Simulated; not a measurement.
Rock-salt BaSe was calculated with PBE (plane waves, PAW).

Numerical settings: plane-wave cutoff 520 eV, 10×10×10 k mesh, Fermi–Dirac smearing 0.01 eV, scalar-relativistic PAW data made under PBE.

Response to compression and expansion:

| V (Å³/atom) | P (GPa) | direct gap at Γ (eV) | smallest gap on the k mesh (eV) |
|---|---|---|---|
| 34.667 | 2.55 | 3.288 | 1.921 |
| 35.405 | 1.61 | 3.192 | 1.958 |
| 36.143 | 0.76 | 3.100 | 1.992 |
| 36.880 | 0.00 | 3.013 | 2.023 |
| 37.618 | -0.68 | 2.929 | 2.051 |
| 38.355 | -1.29 | 2.848 | 2.076 |
| 39.093 | -1.84 | 2.771 | 2.100 |

The fundamental gap (2.02 eV at the equilibrium volume, with added k points) lies elsewhere than Γ–Γ.

Measured, for comparison: band gap 3.42 eV (2 K, not corrected to a static lattice, indirect Γ–X, single crystal, as cited; as tabulated in Sobolev et al. (2017), doi:10.1007/s10812-017-0427-1).

Spin–orbit coupling is not included.

The program is an electronic-structure code.
